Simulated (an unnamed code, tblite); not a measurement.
How well does each level of theory give the band gap of wurtzite ZnS (high-temperature phase)?

Reference value: 3.91 eV (measured, temperature not stated, not corrected to a static lattice; as tabulated in Aras and Kılıç (2014), arXiv:1312.4272).

```json
[
 {"level (code)": "IPEA1-xTB (tblite)", "value (eV)": "2.19", "cell (Å³/atom)": "19.44", "difference (eV)": "-1.72"},
 {"level (code)": "LDA (unnamed code)", "value (eV)": "1.96 (direct)", "cell (Å³/atom)": "19.60", "difference (eV)": "-1.95"},
 {"level (code)": "PBE (unnamed code)", "value (eV)": "2.22 (direct)", "cell (Å³/atom)": "19.60", "difference (eV)": "-1.69"},
 {"level (code)": "PBEsol-D3(BJ) (unnamed code)", "value (eV)": "2.28 (direct)", "cell (Å³/atom)": "18.69", "difference (eV)": "-1.63"},
 {"level (code)": "r²SCAN (unnamed code)", "value (eV)": "2.78 (direct)", "cell (Å³/atom)": "19.60", "difference (eV)": "-1.13"},
 {"level (code)": "r²SCAN-D4 (unnamed code)", "value (eV)": "2.83 (direct)", "cell (Å³/atom)": "19.36", "difference (eV)": "-1.08"},
 {"level (code)": "HSE06 (unnamed code)", "value (eV)": "3.45 (direct)", "cell (Å³/atom)": "19.60", "difference (eV)": "-0.46"},
 {"level (code)": "LC-ωPBE (unnamed code)", "value (eV)": "8.47 (direct)", "cell (Å³/atom)": "19.10", "difference (eV)": "+4.56"},
 {"level (code)": "PBE0 (unnamed code)", "value (eV)": "4.11 (direct)", "cell (Å³/atom)": "19.60", "difference (eV)": "+0.20"},
 {"level (code)": "r²SCAN0 (unnamed code)", "value (eV)": "4.46 (direct)", "cell (Å³/atom)": "19.60", "difference (eV)": "+0.55"},
 {"level (code)": "r²SCANh (unnamed code)", "value (eV)": "3.44 (direct)", "cell (Å³/atom)": "19.60", "difference (eV)": "-0.47"},
 {"level (code)": "Hartree–Fock (unnamed code)", "value (eV)": "10.34 (direct)", "cell (Å³/atom)": "19.60", "difference (eV)": "+6.43"}
]
```

Leaving aside IPEA1-xTB (doubt noted below): Once the reference is moved by up to 0.27 eV (a margin picked here for doubts on the reference and the settings, and for temperature and zero-point motion) and values within 0.03 eV count as equal, the nearest can be PBE0 (+0.20 eV), HSE06 (-0.46 eV) or r²SCANh (-0.47 eV). Farthest off among them: Hartree–Fock (+6.43 eV).

Density-functional gaps are differences of (generalised) Kohn–Sham levels of a static lattice; semilocal ones lie below quasiparticle gaps as a rule. Measured gaps hold zero-point and thermal shifts unless a correction is named.  IPEA1-xTB, HSE06, LC-ωPBE, PBE0, r²SCAN0, r²SCANh, Hartree–Fock: the gap is read on the k mesh or supercell of the run alone and can be too large. IPEA1-xTB: this parameter set was refitted to ionisation energies, not structures. Values are at the measured cell; IPEA1-xTB at the level's own equilibrium cell; PBEsol-D3(BJ) at the level's own equilibrium cell; r²SCAN-D4 at the level's own equilibrium cell; LC-ωPBE at the level's own relaxed cell; r²SCANh at the level's own relaxed cell. Cutoffs and k meshes differ between the levels. The unnamed code's density-functional and Hartree–Fock values are scalar-relativistic unless marked +SOC, with PAW data made under PBE.

Differences are worked out from the printed values.

The unnamed code is a first-principles code.
